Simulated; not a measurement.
# CH₄ (triplet): wave-function methods side by side at distance H1–H2 along a hydrogen transfer = 0.745 Å, cc-pVDZ, part 2 of 2

Gaussian basis; cc-pVDZ, core rule «outside noble gas», up to 1 orbitals frozen. Earlier steps stand in the parts before.

**15. CASSCF and NEVPT2, 8 electrons in 8 orbitals**

The input, in.yaml:

```yaml
crystal:
  periodic: [false, false, false]
  atoms:
    - {symbol: H, position_ang: [-2.156214, 0.000000, 0.000000]}
    - {symbol: H, position_ang: [-1.411214, 0.000000, 0.000000]}
    - {symbol: C, position_ang: [0.196786, 0.000000, 0.000000]}
    - {symbol: H, position_ang: [0.611254, 0.000000, 0.996161]}
    - {symbol: H, position_ang: [0.611254, 0.000000, -0.996161]}
basis:
  gaussian: {orbitals: cc-pVDZ}
magnetization: {spin_polarized: false, initial_magnetization: 2}
correlation: {method: sc_nevpt2, electrons: outside_noble_gas, active_space: {window: {electrons: 8, orbitals: 8}, shells: [{species: C, l: s, shell: 2}, {species: C, l: p, shell: 2}, {species: H, l: s, shell: 1}]}}
```

Run with:

```console
> dft run in.yaml --threads 1 --pin off --events-out ev --progress --plain --max-ram 2746MiB --backend cpu
```

The program printed:

```text
Functional definition: HF
  name "HF"
  cite "Fock, Z. Phys. 61, 126 (1930) doi:10.1007/BF01340294"
  parent pbe
  exchange = exact_x
  correlation = 0
585 factors; integrals over basis functions are off by at most 2.5e-7 eV
mean field evaluation 1: about -1088.2513 eV, gradient 1.1e1 eV
mean field evaluation 2: about -1088.2510 eV, gradient 1.1e1 eV
mean field evaluation 4: about -1089.1055 eV, gradient 1.2e0 eV
mean field evaluation 8: about -1089.1198 eV, gradient 3.6e-5 eV
mean field -1089.11980292 eV, -40.0244145255 hartree, gradient 1.2e-6 eV, S^2 2.000000; 0 other end points of the search recorded, 0 dependent functions left out
reference -1089.11980292 eV, -40.0244145255 hartree; 6, 4 occupied and 28, 30 virtual orbitals, 585 factors
state -1090.75883250 eV, -40.0846477517 hartree
state -1090.75883250 eV, -40.0846477517 hartree; corrected -1092.92608301 eV, -40.1642927386 hartree
Total energy: -1092.92608301 eV, -40.1642927386 hartree
Checks for a lower state left out: starts, orbital_swaps
```

Run time: 1.6 s. Hardware: 1 thread of AMD EPYC 7R13, shared host.

From the report: 1,250 determinants; active occupations 1.98, 1.98, 1.98, 1.00, 1.00, 0.03, 0.02, 0.02.

**16. Full CI**

in.yaml: that of step 15 with these lines changed.

```diff
@@ -11,2 +11,2 @@
 magnetization: {spin_polarized: false, initial_magnetization: 2}
-correlation: {method: sc_nevpt2, electrons: outside_noble_gas, active_space: {window: {electrons: 8, orbitals: 8}, shells: [{species: C, l: s, shell: 2}, {species: C, l: p, shell: 2}, {species: H, l: s, shell: 1}]}}
+correlation: {method: fci, electrons: outside_noble_gas}
```

Run with:

```console
> dft run in.yaml --threads 5 --pin off --events-out ev --progress --plain --max-ram 90624MiB --backend cuda --devices 0, --max-vram 75GiB
```

The program printed:

```text
Functional definition: HF
  name "HF"
  cite "Fock, Z. Phys. 61, 126 (1930) doi:10.1007/BF01340294"
  parent pbe
  exchange = exact_x
  correlation = 0
585 factors; integrals over basis functions are off by at most 2.5e-7 eV
mean field evaluation 1: about -1088.2513 eV, gradient 1.1e1 eV
mean field evaluation 2: about -1088.2510 eV, gradient 1.1e1 eV
mean field evaluation 4: about -1089.1055 eV, gradient 1.2e0 eV
mean field evaluation 8: about -1089.1198 eV, gradient 3.6e-5 eV
mean field -1089.11980292 eV, -40.0244145255 hartree, gradient 1.2e-6 eV, S^2 2.000000; 0 other end points of the search recorded, 0 dependent functions left out
mean field evaluation 16: about -1089.3149 eV, gradient 1.3e0 eV
1 core orbitals not correlated: weight in the atoms' cores, before any rotation towards them, 1.000 or more for the frozen orbitals, at most 0.000 for the correlated occupied ones
reference -1089.11980292 eV, -40.0244145255 hartree; 5, 3 occupied and 28, 30 virtual orbitals, 585 factors
state -1093.62357920 eV, -40.1899252510 hartree
Total energy: -1093.62357920 eV, -40.1899252510 hartree
```

It took 18 s on 1 × H100 with 5 threads of AMD EPYC 7R13, shared host; peak host memory 0.88 GiB.

From the report: 418,187,200 determinants, symmetry B1.

**17. Natural occupations**

Natural occupations of the FCI state about the gap (report; correlated orbitals 1 to 10): 1.965, 1.961, 1.958, 0.992, 0.990, 0.026, 0.023, 0.021, 0.008, 0.007. The count of effectively unpaired electrons, Σ n²(2 − n)², is 2.02; a single determinant of this spin has 2.

**18. The ladder**

The yardstick is full CI for this spin, exact in this basis with these frozen cores. Rows without a time come out of other runs: HF, MP2 and CCSD of CCSD(T), CCSDT of CCSDT(Q), CASSCF and MRCISD of the multireference runs.

Differences are taken before rounding.

```
          method  energy from the lowest RHF (meV)  from FCI (meV)         time
             RHF                               0.0         +4503.8             
             UHF                            -218.7         +4285.1             
            RMP2                           -3629.0          +874.8             
            UMP2                           -3649.7          +854.1             
            CISD                           -4238.0          +265.8       0.73 s
           RCCSD                           -4419.8           +84.0             
           UCCSD                           -4422.6           +81.2             
        RCCSD(T)                           -4487.8           +16.0       0.58 s
        UCCSD(T)                           -4488.3           +15.5       0.92 s
         BCCD(T)                           -4487.7           +16.1        0.7 s
          RCCSDT                           -4501.0            +2.8             
          UCCSDT                           -4501.9            +1.9             
          CISDTQ                           -4498.3            +5.5    2 s (GPU)
       RCCSDT(Q)                           -4503.6            +0.2          5 s
       UCCSDT(Q)                           -4504.5            -0.7        4.5 s
         RCCSDTQ                           -4503.9            -0.1    7 s (GPU)
         UCCSDTQ                           -4504.7            -1.0  7.5 s (GPU)
     CASSCF pair                            -526.0         +3977.8             
     NEVPT2 pair                           -3680.9          +822.9       0.21 s
     MRCISD pair                           -4278.2          +225.6             
   MRCISD+Q pair                           -4498.6            +5.2       0.49 s
  CASSCF valence                           -1639.0         +2864.7             
  NEVPT2 valence                           -3806.3          +697.5        1.6 s
  MRCISD valence                           -4379.9          +123.8             
MRCISD+Q valence                           -4490.3           +13.4        2.5 s
             FCI                           -4503.8               0   18 s (GPU)
```

Some runs used a GPU and others CPU threads alone; cost is compared among the CPU runs only.

Among the levels timed on like hardware, those that no quicker one beats, quickest first: NEVPT2 pair (0.21 s, +822.9 meV); MRCISD+Q pair (0.49 s, +5.2 meV); UCCSDT(Q) (4.5 s, -0.7 meV); RCCSDT(Q) (5 s, +0.2 meV).

**19. Outcome**

The summary covers parts 1 to 2.

```
                         quantity                                                                                                                         value
         FCI below the RHF energy                                                                                                                    -4.5038 eV
                    RMP2 from FCI                                                                                                                    +874.8 meV
                    UMP2 from FCI                                                                                                                    +854.1 meV
                   RCCSD from FCI                                                                                                                     +84.0 meV
                RCCSD(T) from FCI                                                                                                                     +16.0 meV
                UCCSD(T) from FCI                                                                                                                     +15.5 meV
               RCCSDT(Q) from FCI                                                                                                                      +0.2 meV
               UCCSDT(Q) from FCI                                                                                                                      -0.7 meV
             NEVPT2 pair from FCI                                                                                                                    +822.9 meV
           MRCISD+Q pair from FCI                                                                                                                      +5.2 meV
          NEVPT2 valence from FCI                                                                                                                    +697.5 meV
levels within 1 kcal/mol (43 meV)  RCCSD(T), UCCSD(T), BCCD(T), RCCSDT, UCCSDT, CISDTQ, RCCSDT(Q), UCCSDT(Q), RCCSDTQ, UCCSDTQ, MRCISD+Q pair, MRCISD+Q valence
                    T1 diagnostic                                                                                                                         0.025
   effectively unpaired electrons                                                                                                                          2.02
```

In words: RCCSD(T) lands +16.0 meV from the yardstick (0.4 % of the correlation energy). One determinant dominates. Of the multireference levels listed MRCISD+Q pair comes nearest in total energy (+5.2 meV), which doesn't show that its space is the better one. These misses are within one basis, not against nature; the frozen cores of restricted and unrestricted runs differ, which can shift their rows.

For cost: RCCSDT(Q) gets within 0.2 meV in 5 s; the quickest level in the cost chart, NEVPT2 pair, takes 0.21 s and misses by 822.9 meV.
